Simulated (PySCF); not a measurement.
# C2H3ClO (acetyl chloride): PBE/cc-pVDZ

What is the vertical singlet–triplet gap of C2H3ClO (acetyl chloride) at PBE/cc-pVDZ? 

Program for the calculation: PySCF 2.14.0.

1 further run of the same task is left out (set aside as unsound or not needed).

**The experiment to reproduce.**

From NIST CCCBDB, for the gas: dipole moment 2.72 D.

The runs below are set against these values where they give the same quantity.

### Step 1. Starting point

C2H3ClO has 7 atoms, charge 0, and is taken as a singlet. As SMILES, `CC(=O)Cl`. Geometry: relaxed at PBE0-D4/def2-TZVP.

Bond lengths: C1–C2 1.491 Å, C2–O3 1.179 Å, C2–Cl4 1.794 Å, C1–H5 1.089 Å, C1–H6 1.091 Å, C1–H7 1.091 Å. Angles: C1–C2–O3 127.8°, C1–C2–Cl4 111.8°, O3–C2–Cl4 120.4°, C2–C1–H5 109.4°, C2–C1–H6 109.4°, C2–C1–H7 109.4°, H5–C1–H6 110.6°, H5–C1–H7 110.6°, H6–C1–H7 107.3°.

### Step 2. A single-point energy at PBE/cc-pVDZ

Contents of run.py:

```python
from pyscf import gto, dft

molecule = gto.Mole()
molecule.atom = '''
C    0.144710   0.666770   0.108700
C    0.017280  -0.815930   0.021550
O    0.681540  -1.630880   0.555040
Cl  -1.337090  -1.306820  -1.047030
H    0.973300   0.921250   0.767410
H   -0.788440   1.089970   0.484050
H    0.308710   1.075650  -0.889730
'''
molecule.verbose = 4
molecule.charge = 0
molecule.spin = 0
molecule.max_memory = 1860
molecule.basis = 'cc-pvdz'
molecule.build()

mf = dft.RKS(molecule, xc='pbe')
mf.grids.level = 5
mf.conv_tol = 1e-10
mf.kernel()
if not mf.converged:
    mf = mf.newton().run(mf.mo_coeff, mf.mo_occ)

energy = mf.e_tot
print('E = %.10f Eh' % energy)
```

Command:

```sh
$ OMP_NUM_THREADS=1 python run.py
```

Standard output:

```text
PySCF version 2.14.0

[INPUT] num. atoms = 7
[INPUT] num. electrons = 40
[INPUT] charge = 0
[INPUT] spin (= nelec alpha-beta = 2S) = 0
[INPUT] symmetry False subgroup None
[INPUT] Mole.unit = angstrom
[INPUT] Symbol           X                Y                Z      unit          X                Y                Z       unit  Magmom
[INPUT]  1 C      0.144710000000   0.666770000000   0.108700000000 AA    0.273462267486   1.260012688076   0.205413229740 Bohr   0.0
[INPUT]  2 C      0.017280000000  -0.815930000000   0.021550000000 AA    0.032654467432  -1.541884236816   0.040723597984 Bohr   0.0
[INPUT]  3 O      0.681540000000  -1.630880000000   0.555040000000 AA    1.287923942936  -3.081916542031   1.048873588179 Bohr   0.0
[INPUT]  4 Cl    -1.337090000000  -1.306820000000  -1.047030000000 AA   -2.526733903895  -2.469531894104  -1.978599944203 Bohr   0.0
[INPUT]  5 H      0.973300000000   0.921250000000   0.767410000000 AA    1.839270437039   1.740910192256   1.450194725252 Bohr   0.0
[INPUT]  6 H     -0.788440000000   1.089970000000   0.484050000000 AA   -1.489935665652   2.059744783992   0.914721930596 Bohr   0.0
[INPUT]  7 H      0.308710000000   1.075650000000  -0.889730000000 AA    0.583377351914   2.032683905888  -1.681346024809 Bohr   0.0

nuclear repulsion = 149.658224771017
number of shells = 29
number of NR pGTOs = 140
number of NR cGTOs = 75
basis = cc-pvdz
ecp = {}

******** <class 'pyscf.dft.rks.RKS'> ********
method = RKS
initial guess = minao
damping factor = 0
level_shift factor = 0
DIIS = <class 'pyscf.scf.diis.CDIIS'>
diis_start_cycle = 1
diis_space = 8
diis_damp = 0
SCF conv_tol = 1e-10
SCF conv_tol_grad = None
SCF max_cycles = 50
direct_scf = True
direct_scf_tol = 1e-13
XC library pyscf.dft.libxc version 7.0.0
    S. Lehtola, C. Steigemann, M. J.T. Oliveira, and M. A.L. Marques.,  SoftwareX 7, 1–5 (2018)
XC functionals = pbe
    J. P. Perdew, K. Burke, and M. Ernzerhof.,  Phys. Rev. Lett. 77, 3865 (1996)
    J. P. Perdew, K. Burke, and M. Ernzerhof.,  Phys. Rev. Lett. 78, 1396 (1997)
    J. P. Perdew, K. Burke, and M. Ernzerhof.,  Phys. Rev. Lett. 77, 3865 (1996)
    J. P. Perdew, K. Burke, and M. Ernzerhof.,  Phys. Rev. Lett. 78, 1396 (1997)
radial grids:
    Treutler-Ahlrichs [JCP 102, 346 (1995); DOI:10.1063/1.469408] (M4) radial grids

becke partition: Becke, JCP 88, 2547 (1988); DOI:10.1063/1.454033
pruning grids: <function nwchem_prune>
grids dens level: 5
symmetrized grids: False
atomic radii adjust function: <function treutler_atomic_radii_adjust>
small_rho_cutoff = 0
Set gradient conv threshold to 1e-05
Initial guess from minao.
tot grids = 242608
init E= -613.456465158026
  HOMO = -0.332013789428387  LUMO = -0.102008895506799  gap/eV = 6.25875
cycle= 1 E= -612.949658306767  delta_E= 0.507  |g|= 0.85  |ddm|= 2.54
  HOMO = -0.123982076807678  LUMO = 0.0073150523889951  gap/eV = 3.57278
cycle= 2 E= -611.583561592402  delta_E= 1.37  |g|= 2.63  |ddm|= 2.82
  HOMO = -0.224008284128909  LUMO = -0.0622316449220328  gap/eV = 4.40217
cycle= 3 E= -613.060964344152  delta_E= -1.48  |g|= 0.344  |ddm|= 2.54
  HOMO = -0.243436762893784  LUMO = -0.0556662324798216  gap/eV = 5.10950
cycle= 4 E= -613.089362583357  delta_E= -0.0284  |g|= 0.159  |ddm|= 0.532
  HOMO = -0.255468015983439  LUMO = -0.0759412709750391  gap/eV = 4.88517
cycle= 5 E= -613.095212145626  delta_E= -0.00585  |g|= 0.0559  |ddm|= 0.188
  HOMO = -0.248945594917627  LUMO = -0.0674811912989215  gap/eV = 4.93790
cycle= 6 E= -613.095992248401  delta_E= -0.00078  |g|= 0.0131  |ddm|= 0.0617
  HOMO = -0.24897808873911  LUMO = -0.0677391129823497  gap/eV = 4.93176
cycle= 7 E= -613.096040367155  delta_E= -4.81e-05  |g|= 0.00418  |ddm|= 0.0175
  HOMO = -0.249442711069551  LUMO = -0.0680327334841433  gap/eV = 4.93642
cycle= 8 E= -613.096044619843  delta_E= -4.25e-06  |g|= 0.000422  |ddm|= 0.00462
  HOMO = -0.249448171659834  LUMO = -0.0680420931388022  gap/eV = 4.93631
cycle= 9 E= -613.096044662392  delta_E= -4.25e-08  |g|= 0.000114  |ddm|= 0.000444
  HOMO = -0.249450156423863  LUMO = -0.0680383518050616  gap/eV = 4.93647
cycle= 10 E= -613.096044665281  delta_E= -2.89e-09  |g|= 2.05e-05  |ddm|= 0.000105
  HOMO = -0.249450239356502  LUMO = -0.0680382815042182  gap/eV = 4.93647
cycle= 11 E= -613.096044665396  delta_E= -1.16e-10  |g|= 5.02e-06  |ddm|= 3.11e-05
  HOMO = -0.249450232298429  LUMO = -0.0680383047711222  gap/eV = 4.93647
cycle= 12 E= -613.096044665408  delta_E= -1.22e-11  |g|= 9.84e-07  |ddm|= 5.62e-06
  HOMO = -0.249450457428119  LUMO = -0.0680385495430826  gap/eV = 4.93647
Extra cycle  E= -613.096044665406  delta_E= 2.73e-12  |g|= 2.6e-06  |ddm|= 4.15e-06
converged SCF energy = -613.096044665406
E = -613.0960446654 Eh
```

Wall time 16 s (1 thread of Arm Neoverse V1, shared host); peak memory 0.38 GiB.

### Step 3. The triplet, same level

Contents of input.xyz:

```xyz
7
C2H3ClO
C      0.144710     0.666770     0.108700
C      0.017280    -0.815930     0.021550
O      0.681540    -1.630880     0.555040
Cl    -1.337090    -1.306820    -1.047030
H      0.973300     0.921250     0.767410
H     -0.788440     1.089970     0.484050
H      0.308710     1.075650    -0.889730
```

Contents of input.py:

```python
from pyscf import gto, dft

system = gto.M(
    atom='input.xyz',
    basis='cc-pvdz',
    spin=2,
    max_memory=1860,
    verbose=3,
)

myscf = dft.UKS(system, xc='pbe')
myscf.grids.level = 5
myscf.conv_tol = 1e-10
myscf.kernel()
if not myscf.converged:
    myscf = myscf.newton().run(myscf.mo_coeff, myscf.mo_occ)

e_final = myscf.e_tot
print('Final energy', e_final)
```

Command:

```sh
$ OMP_NUM_THREADS=1 python input.py
```

Standard output:

```text
WARN: HOMO -0.102008895506799 >= LUMO -0.332013789428389

WARN: HOMO 0.0679927203511537 >= LUMO -0.0300007403183802

WARN: HOMO -0.0249425608363203 >= LUMO -0.215577857071712

WARN: HOMO -0.0692546027710721 >= LUMO -0.228296897819609

WARN: HOMO -0.0605634470711478 >= LUMO -0.234689627790636

WARN: HOMO -0.082525660459734 >= LUMO -0.252105774910039

WARN: HOMO -0.0753628062681151 >= LUMO -0.247785163591841

WARN: HOMO -0.0770643022227642 >= LUMO -0.247801034209689

WARN: HOMO -0.0768628513626886 >= LUMO -0.247756222940912

WARN: HOMO -0.0767450296967169 >= LUMO -0.247578543048352

WARN: HOMO -0.0768007357504152 >= LUMO -0.247631274988131

WARN: HOMO -0.0767970014080657 >= LUMO -0.247624993114243

WARN: HOMO -0.0767961036437512 >= LUMO -0.247624695183829

WARN: HOMO -0.0767961001594841 >= LUMO -0.247624582015385

WARN: HOMO -0.0767961870144416 >= LUMO -0.247624736358973

converged SCF energy = -612.920032370537  <S^2> = 2.0035412  2S+1 = 3.0023599
Final energy -612.9200323705375
```

Run time: 31 s. Hardware: 1 thread of Arm Neoverse V1, shared host; peak memory 0.4 GiB.

### Step 4. Summary of results

At PBE/cc-pVDZ:

```
                                        quantity          value
                           singlet: total energy  -613.09604 Eh
                          singlet: dipole moment         2.57 D
                            singlet: HOMO energy       -6.79 eV
                            singlet: LUMO energy       -1.85 eV
                          singlet: HOMO–LUMO gap        4.94 eV
                           triplet: total energy  -612.92003 Eh
                          triplet: dipole moment         1.63 D
     triplet: HOMO energy (highest over α and β)       -2.09 eV
                                   triplet: ⟨S²⟩          2.004
vertical energy of the triplet above the singlet       4.790 eV
```

**Reading.** At this shape the triplet lies 4.79 eV (110 kcal/mol) above the singlet. Mulliken charges (singlet) run from -0.11 on Cl4 to +0.08 on H7. At PBE/cc-pVDZ: Experiment gives 2.72 D for the dipole moment (NIST CCCBDB), so the computed value is 0.15 D (6 %) too low.
